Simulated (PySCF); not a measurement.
# HBS (hydrogen boron sulfide) at B3LYP/STO-6G

Aim: the energy change on altering one bond length of HBS (hydrogen boron sulfide) at B3LYP/STO-6G, from 2 runs. Input form: a Python script.

The results are computed with PySCF 2.14.0.

29 further runs of the same task are left out: 15 that didn't finish, 14 set aside as unsound or not needed.

### 1 The system as given

The species is HBS (3 atoms), meant as a singlet with charge 0. SMILES: `B=S`. Geometry: relaxed at GFN2-xTB.

Bond lengths: B1–S2 1.592 Å, B1–H3 1.144 Å. Angles: S2–B1–H3 179.9°.

### 2 The energy at B3LYP/STO-6G

File run.py:

```python
from pyscf import gto, dft

molecule = gto.Mole()
molecule.atom = [
    ('B', (-0.041030, -0.016100, 0.142540)),
    ('S', (0.395320, 0.146510, -1.379660)),
    ('H', (-0.354300, -0.130410, 1.237110)),
]
molecule.verbose = 4
molecule.basis = 'sto-6g'
molecule.max_memory = 1860
molecule.build()

calc0 = dft.RKS(molecule, xc='b3lyp')
calc0.conv_tol = 1e-10
calc0.grids.level = 5
calc0.kernel()
if not calc0.converged:
    calc0 = calc0.newton().run(calc0.mo_coeff, calc0.mo_occ)

energy = calc0.e_tot
print('Final energy', energy)
```

Started as:

```console
$ OMP_NUM_THREADS=1 python run.py
```

The program printed:

```text
PySCF version 2.14.0

[INPUT] num. atoms = 3
[INPUT] num. electrons = 22
[INPUT] charge = 0
[INPUT] spin (= nelec alpha-beta = 2S) = 0
[INPUT] symmetry False subgroup None
[INPUT] Mole.unit = angstrom
[INPUT] Symbol           X                Y                Z      unit          X                Y                Z       unit  Magmom
[INPUT]  1 B     -0.041030000000  -0.016100000000   0.142540000000 AA   -0.077535462891  -0.030424590605   0.269361561796 Bohr   0.0
[INPUT]  2 S      0.395320000000   0.146510000000  -1.379660000000 AA    0.747046531563   0.276863774510  -2.607179545017 Bohr   0.0
[INPUT]  3 H     -0.354300000000  -0.130410000000   1.237110000000 AA   -0.669529965933  -0.246439183905   2.337799085961 Bohr   0.0

nuclear repulsion = 32.0014586742696
number of shells = 9
number of NR pGTOs = 90
number of NR cGTOs = 15
basis = sto-6g
ecp = {}

******** <class 'pyscf.dft.rks.RKS'> ********
method = RKS
initial guess = minao
damping factor = 0
level_shift factor = 0
DIIS = <class 'pyscf.scf.diis.CDIIS'>
diis_start_cycle = 1
diis_space = 8
diis_damp = 0
SCF conv_tol = 1e-10
SCF conv_tol_grad = None
SCF max_cycles = 50
direct_scf = True
direct_scf_tol = 1e-13
XC library pyscf.dft.libxc version 7.0.0
    S. Lehtola, C. Steigemann, M. J.T. Oliveira, and M. A.L. Marques.,  SoftwareX 7, 1–5 (2018)
XC functionals = b3lyp
    P. J. Stephens, F. J. Devlin, C. F. Chabalowski, and M. J. Frisch.,  J. Phys. Chem. 98, 11623 (1994)
radial grids:
    Treutler-Ahlrichs [JCP 102, 346 (1995); DOI:10.1063/1.469408] (M4) radial grids

becke partition: Becke, JCP 88, 2547 (1988); DOI:10.1063/1.454033
pruning grids: <function nwchem_prune>
grids dens level: 5
symmetrized grids: False
atomic radii adjust function: <function treutler_atomic_radii_adjust>
small_rho_cutoff = 0
Set gradient conv threshold to 1e-05
Initial guess from minao.
tot grids = 109752
init E= -422.119555558174
  HOMO = -0.281729660299779  LUMO = 0.0153600331467627  gap/eV = 8.08422
cycle= 1 E= -422.145458955457  delta_E= -0.0259  |g|= 0.354  |ddm|=  2.3
  HOMO = -0.18864558663385  LUMO = 0.0859570305935842  gap/eV = 7.47232
cycle= 2 E= -421.711712185297  delta_E= 0.434  |g|= 1.21  |ddm|= 1.93
  HOMO = -0.194652773380101  LUMO = 0.101641381063445  gap/eV = 8.06257
cycle= 3 E= -422.197205194962  delta_E= -0.485  |g|= 0.0491  |ddm|= 1.37
  HOMO = -0.20037107354168  LUMO = 0.102287111679983  gap/eV = 8.23575
cycle= 4 E= -422.198063026892  delta_E= -0.000858  |g|= 0.00321  |ddm|= 0.0641
  HOMO = -0.200072964675961  LUMO = 0.102756701950891  gap/eV = 8.24041
cycle= 5 E= -422.198066403031  delta_E= -3.38e-06  |g|= 0.000387  |ddm|= 0.00382
  HOMO = -0.200089630054595  LUMO = 0.10273849495991  gap/eV = 8.24037
cycle= 6 E= -422.198066459449  delta_E= -5.64e-08  |g|= 2.37e-05  |ddm|= 0.000596
  HOMO = -0.200079624252185  LUMO = 0.102743465950671  gap/eV = 8.24024
cycle= 7 E= -422.198066459704  delta_E= -2.55e-10  |g|= 6.17e-07  |ddm|= 4.04e-05
  HOMO = -0.200079861029083  LUMO = 0.10274335297144  gap/eV = 8.24024
cycle= 8 E= -422.198066459705  delta_E= -6.82e-13  |g|= 3.97e-07  |ddm|= 1.74e-06
  HOMO = -0.200079932967305  LUMO = 0.102743408062078  gap/eV = 8.24024
Extra cycle  E= -422.198066459704  delta_E= 5.68e-13  |g|= 9.96e-07  |ddm|= 1.83e-06
converged SCF energy = -422.198066459704
Final energy -422.198066459704
```

It took 1.9 s on 1 thread of Arm Neoverse V1, shared host; peak memory 0.17 GiB.

### 3 The distorted shape at the same level

File start.xyz:

```xyz
3
BHS
B     -0.564640    -0.211228     1.969146
S      0.395320     0.146510    -1.379660
H     -0.877910    -0.325538     3.063716
```

File input.py:

```python
from pyscf import gto, dft

system = gto.M(
    atom='start.xyz',
    basis='sto-6g',
    max_memory=1860,
    verbose=3,
    charge=0,
    spin=0,
)

myscf = dft.RKS(system, xc='b3lyp')
myscf.conv_tol = 1e-10
myscf.grids.level = 5
myscf.kernel()
if not myscf.converged:
    myscf = myscf.newton().run(myscf.mo_coeff, myscf.mo_occ)

energy = myscf.e_tot
print(f'total energy: {energy:.8f} hartree')
```

Started as:

```console
$ OMP_NUM_THREADS=1 python input.py
```

The program printed:

```text
converged SCF energy = -421.793000597741
total energy: -421.79300060 hartree
```

Run time: 3 s. Hardware: 1 thread of Arm Neoverse V1, shared host; peak memory 0.17 GiB.

### 4 Summary of results

Level: B3LYP/STO-6G.

| quantity | value |
| --- | --- |
| first shape: total energy | -422.19807 Eh |
| first shape: dipole moment | 0.19 D |
| first shape: HOMO energy | -5.44 eV |
| first shape: LUMO energy | 2.80 eV |
| first shape: HOMO–LUMO gap | 8.24 eV |
| distorted shape: total energy | -421.79300 Eh |
| distorted shape: dipole moment | 2.32 D |
| distorted shape: HOMO energy | -1.55 eV |
| distorted shape: LUMO energy | -0.42 eV |
| distorted shape: HOMO–LUMO gap | 1.13 eV |
| energy change with the B1–S2 bond stretched from 1.592 to 3.502 Å | 11.022 eV |

One bond (distorted shape) is far stretched, which a spin-restricted single reference describes badly; a broken-symmetry solution may lie lower. With the B1–S2 bond stretched from 1.592 to 3.502 Å the energy rises by 11.02 eV (1064 kJ/mol). The first shape isn't relaxed at this level, so the change isn't measured from a minimum. A restricted reference can't describe the breaking bond well at this length. The minimal basis adds a large error of its own. Mulliken charges (first shape) run from -0.05 on B1 to +0.08 on S2; they depend strongly on the basis.
